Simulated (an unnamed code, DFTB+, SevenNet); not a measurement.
## bcc Fe, equilibrium lattice constant a

Reference value: 2.853 Å (measured, static lattice: zero-point anharmonic expansion removed; as tabulated in Mejia-Rodriguez and Trickey (2018), arXiv:1807.09216).

Problem. What do GFN1-xTB, SevenNet-0, PBE, rVV10, r²SCAN, PBE0 give, and how far is each from the reference?

Solution. 
| level (code) | value (Å) | error (%) |
|---|---|---|
| GFN1-xTB (DFTB+) | 2.843 | -0.35 |
| SevenNet-0 (SevenNet) | 2.846 | -0.25 |
| PBE (unnamed code) | 2.831 | -0.77 |
| rVV10 (unnamed code) | 2.840 | -0.46 |
| r²SCAN (unnamed code) | 2.866 | +0.46 |
| PBE0 (unnamed code) | 2.910 | +2.00 |

Closest of these to the reference: SevenNet-0 (-0.25 %). Farthest off: PBE0 (+2.00 %). Within 1 %: GFN1-xTB, SevenNet-0, PBE, rVV10, r²SCAN.

Spin-polarised runs: PBE (parallel moments), rVV10 (parallel moments), r²SCAN (parallel moments), PBE0 (parallel moments). GFN1-xTB: run without spin polarisation, so not for the ferromagnetic ground state, and the method was fitted mainly to molecules; its closeness to the reference is no sign that it describes iron well. Cutoffs and k meshes differ between the levels. The unnamed code's density-functional and Hartree–Fock values are scalar-relativistic unless marked +SOC, with PAW data made under PBE.

Machine-learned potentials (SevenNet-0) are trained on DFT data, which may include these solids.

Differences are worked out from the printed values.

The unnamed code is a program for electronic structure.
